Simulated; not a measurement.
# CH₂Li (doublet): correlated methods under varied settings at scale of all distances = 1.000

Aim: run CH₂Li (doublet) at one geometry under a spread of methods and options, and see what each costs and gives.

Computed with an electronic-structure code, Gaussian basis. Level: the settings change from run to run.

35 further runs of the same task are left out: 19 for a known fault of the program, 13 that didn't finish, 3 set aside as unsound or not needed.

## 1. What is computed

The geometry derives from a PBE0/def2-TZVP stationary point (not a proven minimum). All distances are scaled together.

4 atoms, charge 0, spin multiplicity 2.

Atoms are counted from 1 here; the program's logs count them from 0.

Bond lengths: C1–Li2 1.909 Å, C1–H3 1.100 Å, C1–H4 1.100 Å. Angles: Li2–C1–H3 127.2°, Li2–C1–H4 127.2°, H3–C1–H4 105.6°.

Coordinates:

```
C     0.0000    0.0000    0.5680
Li    0.0000    0.0000   -1.3410
H     0.0000    0.8762    1.2331
H     0.0000   -0.8762    1.2331
```

## 2. MP2 on UHF/6-31G

in.yaml reads:

```yaml
crystal:
  periodic: [false, false, false]
  atoms:
    - {symbol: C, position_ang: [0.000000, 0.000000, 0.568010]}
    - {symbol: Li, position_ang: [0.000000, 0.000000, -1.341005]}
    - {symbol: H, position_ang: [0.000000, 0.876160, 1.233065]}
    - {symbol: H, position_ang: [0.000000, -0.876160, 1.233065]}
basis:
  gaussian: {orbitals: 6-31G}
magnetization: {spin_polarized: true, initial_magnetization: 1}
correlation: {method: mp2, electrons: outside_noble_gas}
output: {forces: true}
```

Started as:

```bash
dft run in.yaml --threads 1 --pin off --events-out ev --progress --plain --max-ram 2393MiB
```

Standard output:

```text
Functional definition: HF
  name "HF"
  cite "Fock, Z. Phys. 61, 126 (1930) doi:10.1007/BF01340294"
  parent pbe
  exchange = exact_x
  correlation = 0
317 factors; integrals over basis functions are off by at most 2.7e-4 eV
mean field evaluation 1: about -1260.9692 eV, gradient 1.4e1 eV
mean field evaluation 2: about -1260.9829 eV, gradient 1.4e1 eV
mean field evaluation 4: about -1262.1252 eV, gradient 8.6e-1 eV
mean field evaluation 8: about -1262.1363 eV, gradient 1.6e-3 eV
mean field -1262.13627380 eV, -46.3826525553 hartree, gradient 3.4e-6 eV, S^2 0.759751; 0 other end points of the search recorded, 0 dependent functions left out
2 core orbitals not correlated: weight in the atoms' cores, before any rotation towards them, 1.000 or more for the frozen orbitals, at most 0.000 for the correlated occupied ones
reference -1262.13627380 eV, -46.3826525553 hartree; 4, 3 occupied and 16, 17 virtual orbitals, 317 factors
second order -2.15697940 eV of doubles, -0.00000000 eV of singles
the calculation of the forces begins
Total energy: -1264.29325320 eV, -46.4619200862 hartree
Atom 0 at     0.000000     0.000000     0.568010 Å, force     0.000000     0.000000     0.460878 eV/Å
Atom 1 at     0.000000     0.000000    -1.341005 Å, force     0.000000    -0.000000    -0.409423 eV/Å
Atom 2 at     0.000000     0.876160     1.233065 Å, force     0.000000     0.307830    -0.025727 eV/Å
Atom 3 at     0.000000    -0.876160     1.233065 Å, force    -0.000000    -0.307830    -0.025727 eV/Å
Dipole moment:    -0.000000     0.000000    -1.012918 e Å
```

It took 0.18 s on 1 thread of Arm Neoverse V2, shared host.

From the report: ⟨S²⟩ of the determinant 0.760 (pure doublet: 0.75).

## 3. MP2 on UHF/def2-SVP

Changes to in.yaml since step 2:

```diff
@@ -8,3 +8,3 @@
 basis:
-  gaussian: {orbitals: 6-31G}
+  gaussian: {orbitals: def2-SVP}
 magnetization: {spin_polarized: true, initial_magnetization: 1}
```

The command is unchanged.

Standard output, cut to the lines that bear on the results:

```text
Functional definition: HF
  name "HF"
  cite "Fock, Z. Phys. 61, 126 (1930) doi:10.1007/BF01340294"
  parent pbe
[...]
383 factors; integrals over basis functions are off by at most 3.7e-4 eV
[...]
mean field -1261.64941540 eV, -46.3647608394 hartree, gradient 2.6e-6 eV, S^2 0.758470; 3 other end points of the search recorded, 0 dependent functions left out
2 core orbitals not correlated: weight in the atoms' cores, before any rotation towards them, 1.000 or more for the frozen orbitals, at most 0.000 for the correlated occupied ones
reference -1261.64941540 eV, -46.3647608394 hartree; 4, 3 occupied and 27, 28 virtual orbitals, 383 factors
second order -3.47238588 eV of doubles, -0.00000000 eV of singles
[...]
Total energy: -1265.12180128 eV, -46.4923686668 hartree
Atom 0 at     0.000000     0.000000     0.568010 Å, force     0.000000    -0.000000     0.010266 eV/Å
Atom 1 at     0.000000     0.000000    -1.341005 Å, force     0.000000     0.000000    -0.307958 eV/Å
Atom 2 at     0.000000     0.876160     1.233065 Å, force    -0.000000     0.144746     0.148846 eV/Å
Atom 3 at     0.000000    -0.876160     1.233065 Å, force     0.000000    -0.144746     0.148846 eV/Å
Dipole moment:    -0.000000     0.000000    -1.120466 e Å
```

It took 0.27 s on 1 thread of Arm Neoverse V2, shared host.

From the report: ⟨S²⟩ of the determinant 0.758 (pure doublet: 0.75).

## 4. MRCISD+Q(relaxed)(5,6)/def2-SVP

Changes to in.yaml since step 3:

```diff
@@ -9,4 +9,4 @@
   gaussian: {orbitals: def2-SVP}
-magnetization: {spin_polarized: true, initial_magnetization: 1}
-correlation: {method: mp2, electrons: outside_noble_gas}
-output: {forces: true}
+magnetization: {spin_polarized: false, initial_magnetization: 1}
+correlation: {method: fic_mrcisd_q_relaxed, electrons: outside_noble_gas, active_space: {window: {electrons: 5, orbitals: 6}, states: [{multiplicity: 2, weights: [1, 1]}, {multiplicity: 4, weights: [1]}]}}
+accuracy: high
```

Launched as before.

Standard output, cut to the lines that bear on the results:

```text
Functional definition: HF
  name "HF"
  cite "Fock, Z. Phys. 61, 126 (1930) doi:10.1007/BF01340294"
  parent pbe
[...]
761 factors; integrals over basis functions are off by at most 3.3e-9 eV
[...]
mean field -1261.56480527 eV, -46.3616514745 hartree, gradient 9.9e-9 eV, S^2 0.750000; 0 other end points of the search recorded, 0 dependent functions left out
reference -1261.56480527 eV, -46.3616514745 hartree; 6, 5 occupied and 27, 28 virtual orbitals, 761 factors
state -1262.26312508 eV, -46.3873142539 hartree
state -1260.32654750 eV, -46.3161463407 hartree
contracted CI cycle   1: correlation 0.00000000 eV, 0.0000000000 hartree, residual 1.59e1 eV
contracted CI cycle   2: correlation -3.14298445 eV, -0.1155025482 hartree, residual 3.19e0 eV
contracted CI cycle   3: correlation -3.27541168 eV, -0.1203691592 hartree, residual 1.29e0 eV
[...]
contracted CI cycle   9: correlation -2.73238001 eV, -0.1004131133 hartree, residual 4.46e-3 eV
contracted CI cycle  10: correlation -2.73238036 eV, -0.1004131262 hartree, residual 1.85e-3 eV
contracted CI cycle  11: correlation -2.73238042 eV, -0.1004131285 hartree, residual 7.56e-4 eV
contracted CI cycle  12: correlation -2.73238044 eV, -0.1004131289 hartree, residual 3.24e-4 eV
contracted CI cycle  13: correlation -2.73238044 eV, -0.1004131290 hartree, residual 1.38e-4 eV
contracted CI cycle  14: correlation -2.73238044 eV, -0.1004131290 hartree, residual 6.29e-5 eV
contracted CI cycle  15: correlation -2.73238044 eV, -0.1004131290 hartree, residual 2.61e-5 eV
contracted CI cycle  16: correlation -2.73238044 eV, -0.1004131290 hartree, residual 1.12e-5 eV
contracted CI cycle  17: correlation -2.73238044 eV, -0.1004131290 hartree, residual 4.23e-6 eV
state -1259.68551162 eV, -46.2925887066 hartree; corrected -1262.54262463 eV, -46.3975856729 hartree
Total energy: -1263.81832586 eV, -46.4444668287 hartree
```

Wall time 2.6 s (1 thread of Arm Neoverse V2, shared host).

From the report: 150 determinants; active occupations (of the averaged states) 1.98, 1.63, 0.68, 0.67, 0.02, 0.02.

## 5. CCSDT(Q)/B on ROHF/6-31G

in.yaml reads:

```yaml
crystal:
  periodic: [false, false, false]
  atoms:
    - {symbol: C, position_ang: [0.000000, 0.000000, 0.568010]}
    - {symbol: Li, position_ang: [0.000000, 0.000000, -1.341005]}
    - {symbol: H, position_ang: [0.000000, 0.876160, 1.233065]}
    - {symbol: H, position_ang: [0.000000, -0.876160, 1.233065]}
basis:
  gaussian: {orbitals: 6-31G}
magnetization: {spin_polarized: false, initial_magnetization: 1}
correlation: {method: ccsdt_q_b, electrons: valence}
scf: {lower_state_search: off}
```

Same command.

Standard output, cut to the lines that bear on the results:

```text
Functional definition: HF
  name "HF"
  cite "Fock, Z. Phys. 61, 126 (1930) doi:10.1007/BF01340294"
  parent pbe
[...]
498 factors; integrals over basis functions are off by at most 1.6e-7 eV
[...]
mean field -1262.08151920 eV, -46.3806403609 hartree, gradient 4.6e-6 eV, S^2 0.750000; 0 other end points of the search recorded, 0 dependent functions left out
1 core orbitals not correlated: weight in the atoms' cores, before any rotation towards them, 1.000 or more for the frozen orbitals, at most 0.000 for the correlated occupied ones
reference -1262.08151920 eV, -46.3806403609 hartree; 5, 4 occupied and 16, 17 virtual orbitals, 498 factors
second order -2.18130034 eV of doubles, -0.02761421 eV of singles
cycle   1  -2.50263680 eV  change   -2.9e-1 eV  update   5.5e-2
[...]
cycle  18  -2.72708377 eV  change    7.3e-7 eV  update   7.7e-7
perturbative correction -0.00369176 eV, -0.0001356696 hartree
Total energy: -1264.81229472 eV, -46.4809945104 hartree
Checks for a lower state left out: stability, starts, cluster_reference, orbital_swaps, neighbouring_geometries, increment
```

Wall time 2.7 s (1 thread of Arm Neoverse V2, shared host).

From the report: correlation -2.7308 eV; T1 0.022; largest double amplitude 0.04.

## 6. NEVPT2(1,8)/6-31G

Changes to in.yaml since step 5:

```diff
@@ -10,3 +10,3 @@
 magnetization: {spin_polarized: false, initial_magnetization: 1}
-correlation: {method: ccsdt_q_b, electrons: valence}
+correlation: {method: sc_nevpt2, electrons: outside_noble_gas, active_space: {window: {electrons: 1, orbitals: 8}}}
 scf: {lower_state_search: off}
```

Same command.

Standard output, cut to the lines that bear on the results:

```text
Functional definition: HF
  name "HF"
  cite "Fock, Z. Phys. 61, 126 (1930) doi:10.1007/BF01340294"
  parent pbe
[...]
317 factors; integrals over basis functions are off by at most 2.7e-4 eV
[...]
mean field -1262.08151388 eV, -46.3806401655 hartree, gradient 4.6e-6 eV, S^2 0.750000; 0 other end points of the search recorded, 0 dependent functions left out
reference -1262.08151388 eV, -46.3806401655 hartree; 6, 5 occupied and 16, 17 virtual orbitals, 317 factors
state -1262.08151388 eV, -46.3806401655 hartree
state -1262.08151388 eV, -46.3806401655 hartree; corrected -1264.29826708 eV, -46.4621043430 hartree
WARN: 7 active orbitals are nearly empty or full. The corrections depend on them more than the energy does, and are more stable in an active space without them
Total energy: -1264.29826708 eV, -46.4621043430 hartree
Checks for a lower state left out: stability, starts, cluster_reference, orbital_swaps, neighbouring_geometries, increment
```

It took 0.18 s on 1 thread of Arm Neoverse V2, shared host.

From the report: 3 determinants; active occupations 1.00, 0.00, 0.00, 0.00, 0.00, 0.00, 0.00, 0.00. The report marks this result as in doubt.

## 7. CASSCF(3,8)/6-31G*

Changes to in.yaml since step 6:

```diff
@@ -8,5 +8,4 @@
 basis:
-  gaussian: {orbitals: 6-31G}
+  gaussian: {orbitals: "6-31G*"}
 magnetization: {spin_polarized: false, initial_magnetization: 1}
-correlation: {method: sc_nevpt2, electrons: outside_noble_gas, active_space: {window: {electrons: 1, orbitals: 8}}}
-scf: {lower_state_search: off}
+correlation: {active_space: {window: {electrons: 3, orbitals: 8}}}
```

The command is unchanged.

Standard output:

```text
Functional definition: HF
  name "HF"
  cite "Fock, Z. Phys. 61, 126 (1930) doi:10.1007/BF01340294"
  parent pbe
  exchange = exact_x
  correlation = 0
347 factors; integrals over basis functions are off by at most 6.4e-4 eV
mean field evaluation 1: about -1261.2693 eV, gradient 1.9e1 eV
mean field evaluation 2: about -1261.2884 eV, gradient 1.9e1 eV
mean field evaluation 4: about -1262.1687 eV, gradient 6.9e0 eV
mean field evaluation 8: about -1262.3685 eV, gradient 1.4e-1 eV
mean field -1262.36827892 eV, -46.3911785864 hartree, gradient 5.9e-6 eV, S^2 0.750000; 0 other end points of the search recorded, 0 dependent functions left out
reference -1262.36827892 eV, -46.3911785864 hartree; 6, 5 occupied and 28, 29 virtual orbitals, 347 factors
state -1263.39527449 eV, -46.4289199774 hartree
Total energy: -1263.39527449 eV, -46.4289199774 hartree
```

Run time: 1 s. Hardware: 1 thread of Arm Neoverse V2, shared host.

From the report: 224 determinants; active occupations 1.96, 0.99, 0.02, 0.01, 0.01, 0.00, 0.00, 0.00.

## 8. CCSD on UHF/6-31G

Changes to in.yaml since step 7:

```diff
@@ -8,4 +8,5 @@
 basis:
-  gaussian: {orbitals: "6-31G*"}
-magnetization: {spin_polarized: false, initial_magnetization: 1}
-correlation: {active_space: {window: {electrons: 3, orbitals: 8}}}
+  gaussian: {orbitals: 6-31G}
+magnetization: {spin_polarized: true, initial_magnetization: 1}
+correlation: {method: ccsd, electrons: valence}
+output: {forces: true}
```

Same command.

Standard output, cut to the lines that bear on the results:

```text
Functional definition: HF
  name "HF"
  cite "Fock, Z. Phys. 61, 126 (1930) doi:10.1007/BF01340294"
  parent pbe
[...]
317 factors; integrals over basis functions are off by at most 2.7e-4 eV
[...]
mean field -1262.13627380 eV, -46.3826525553 hartree, gradient 3.4e-6 eV, S^2 0.759751; 3 other end points of the search recorded, 0 dependent functions left out
determinant -1262.13627380 eV, -46.3826525553 hartree, with singles and doubles -1264.75037443 eV, -46.4787189816 hartree
determinant -1259.82594758 eV, -46.2977496329 hartree, with singles and doubles -1262.19274793 eV, -46.3847279413 hartree
determinant -1259.45591088 eV, -46.2841510348 hartree, with singles and doubles -1261.62063897 eV, -46.3637033249 hartree
determinant -1259.31203875 eV, -46.2788638317 hartree, with singles and doubles -1262.05999562 eV, -46.3798493842 hartree
1 core orbitals not correlated: weight in the atoms' cores, before any rotation towards them, 1.000 or more for the frozen orbitals, at most 0.000 for the correlated occupied ones
reference -1262.13627380 eV, -46.3826525553 hartree; 5, 4 occupied and 16, 17 virtual orbitals, 317 factors
second order -2.16684727 eV of doubles, -0.00000000 eV of singles
cycle   1  -2.61457866 eV  change   -4.8e-4 eV  update   1.4e-3
[...]
cycle  10  -2.61546642 eV  change   -2.3e-7 eV  update   6.1e-7
[...]
Total energy: -1264.75174021 eV, -46.4787691733 hartree
Atom 0 at     0.000000     0.000000     0.568010 Å, force    -0.000000    -0.000000     0.302233 eV/Å
Atom 1 at     0.000000     0.000000    -1.341005 Å, force     0.000000     0.000000    -0.478614 eV/Å
Atom 2 at     0.000000     0.876160     1.233065 Å, force     0.000000     0.454256     0.088190 eV/Å
Atom 3 at     0.000000    -0.876160     1.233065 Å, force    -0.000000    -0.454256     0.088190 eV/Å
Dipole moment:     0.000000    -0.000000    -0.995070 e Å
```

Run time: 0.6 s. Hardware: 1 thread of Arm Neoverse V2, shared host.

From the report: ⟨S²⟩ of the determinant 0.760 (pure doublet: 0.75); correlation -2.6155 eV; T1 0.019; largest double amplitude 0.04.

## 9. MP2 on ROHF/6-31G

Changes to in.yaml since step 8:

```diff
@@ -9,4 +9,3 @@
   gaussian: {orbitals: 6-31G}
-magnetization: {spin_polarized: true, initial_magnetization: 1}
-correlation: {method: ccsd, electrons: valence}
-output: {forces: true}
+magnetization: {spin_polarized: false, initial_magnetization: 1}
+correlation: {method: mp2, electrons: all}
```

The command is unchanged.

Standard output:

```text
Functional definition: HF
  name "HF"
  cite "Fock, Z. Phys. 61, 126 (1930) doi:10.1007/BF01340294"
  parent pbe
  exchange = exact_x
  correlation = 0
317 factors; integrals over basis functions are off by at most 2.7e-4 eV
mean field evaluation 1: about -1261.0182 eV, gradient 1.8e1 eV
mean field evaluation 2: about -1261.0321 eV, gradient 1.8e1 eV
mean field evaluation 4: about -1261.8826 eV, gradient 6.8e0 eV
mean field evaluation 8: about -1262.0821 eV, gradient 4.8e-2 eV
mean field -1262.08151388 eV, -46.3806401655 hartree, gradient 4.6e-6 eV, S^2 0.750000; 0 other end points of the search recorded, 0 dependent functions left out
mean field evaluation 16: about -1260.9829 eV, gradient 1.4e1 eV
reference -1262.08151388 eV, -46.3806401655 hartree; 6, 5 occupied and 16, 17 virtual orbitals, 317 factors
second order -2.21435731 eV of doubles, -0.02779857 eV of singles
Total energy: -1264.32366976 eV, -46.4630378743 hartree
```

It took 0.12 s on 1 thread of Arm Neoverse V2, shared host.

## 10. MRCISD+Q(5,5)/6-31G

Changes to in.yaml since step 9:

```diff
@@ -10,2 +10,2 @@
 magnetization: {spin_polarized: false, initial_magnetization: 1}
-correlation: {method: mp2, electrons: all}
+correlation: {method: fic_mrcisd_q, electrons: valence, active_space: {window: {electrons: 5, orbitals: 5}}}
```

The command is unchanged.

Standard output, cut to the lines that bear on the results:

```text
Functional definition: HF
  name "HF"
  cite "Fock, Z. Phys. 61, 126 (1930) doi:10.1007/BF01340294"
  parent pbe
[...]
317 factors; integrals over basis functions are off by at most 2.7e-4 eV
[...]
mean field -1262.08151388 eV, -46.3806401655 hartree, gradient 4.6e-6 eV, S^2 0.750000; 0 other end points of the search recorded, 0 dependent functions left out
reference -1262.08151388 eV, -46.3806401655 hartree; 6, 5 occupied and 16, 17 virtual orbitals, 317 factors
state -1263.06613667 eV, -46.4168243856 hartree
contracted CI cycle   1: correlation 0.00000000 eV, 0.0000000000 hartree, residual 9.56e0 eV
contracted CI cycle   2: correlation -1.54316259 eV, -0.0567101793 hartree, residual 2.29e0 eV
contracted CI cycle   3: correlation -1.65083891 eV, -0.0606672108 hartree, residual 7.17e-1 eV
contracted CI cycle   4: correlation -1.66478529 eV, -0.0611797310 hartree, residual 2.99e-1 eV
[...]
contracted CI cycle   5: correlation -1.72253635 eV, -0.0633020431 hartree, residual 6.68e-2 eV
contracted CI cycle   6: correlation -1.72263378 eV, -0.0633056238 hartree, residual 2.34e-2 eV
contracted CI cycle   7: correlation -1.72264495 eV, -0.0633060343 hartree, residual 8.22e-3 eV
contracted CI cycle   8: correlation -1.72264644 eV, -0.0633060890 hartree, residual 3.11e-3 eV
contracted CI cycle   9: correlation -1.72264664 eV, -0.0633060963 hartree, residual 1.05e-3 eV
state -1263.01584222 eV, -46.4149760988 hartree; corrected -1264.80571217 eV, -46.4807526061 hartree
state -1263.01584222 eV, -46.4149760988 hartree; corrected -1264.80571217 eV, -46.4807526061 hartree
the orbitals are reached from a further start. From the first start the search ends at -1263.06613395 eV, -46.4168242857 hartree
WARN: the results are in doubt because another end's mean lies 0.050 eV lower, and its corrected mean 0.000 eV higher
Total energy: -1264.80571217 eV, -46.4807526061 hartree
In doubt: another end's mean lies 0.050 eV lower, and its corrected mean 0.000 eV higher
```

Wall time 0.93 s (1 thread of Arm Neoverse V2, shared host).

From the report: 52 determinants; active occupations 1.98, 1.98, 1.00, 0.02, 0.02. The program marks this result as in doubt; its last lines say why.

## 11. All runs side by side

Where basis and cores are those of an earlier FCI/6-31G run (-1264.8023 eV), and the state is the same kind, the miss against it is given. † marks a result that the program doubts.

| level | correlated | functions | energy (eV) | from FCI (meV) | time |
| --- | --- | --- | --- | --- | --- |
| MP2 on UHF/6-31G | outside noble gas | 22 | -1264.2933 | 509.1 | 0.18 s |
| MP2 on UHF/def2-SVP | outside noble gas | 33 | -1265.1218 |  | 0.27 s |
| MRCISD+Q(relaxed)(5,6)/def2-SVP (mean of several states) | outside noble gas | 33 | -1263.8183 |  | 2.6 s |
| CCSDT(Q)/B on ROHF/6-31G | valence | 22 | -1264.8123 |  | 2.7 s |
| NEVPT2(1,8)/6-31G † | outside noble gas | 22 | -1264.2983 | 504.1 | 0.18 s |
| CASSCF(3,8)/6-31G* |  | 34 | -1263.3953 |  | 1 s |
| CCSD on UHF/6-31G | valence | 22 | -1264.7517 |  | 0.6 s |
| MP2 on ROHF/6-31G | all | 22 | -1264.3237 |  | 0.12 s |
| MRCISD+Q(5,5)/6-31G † | valence | 22 | -1264.8057 |  | 0.93 s |

## 12. Summary of results

| quantity | value |
| --- | --- |
| runs | 9 |
| quickest | MP2 on ROHF/6-31G, 0.12 s |
| slowest | CCSDT(Q)/B on ROHF/6-31G, 2.7 s |

What this shows: Total energies in different bases, with other cores or another treatment of relativity can't be set against each other. CCSDT(Q)/B on ROHF/6-31G took 23 times as long as MP2 on ROHF/6-31G; the jobs differ in more than the method. Among the correlated runs with a miss given, it spans +504 to +509 meV.
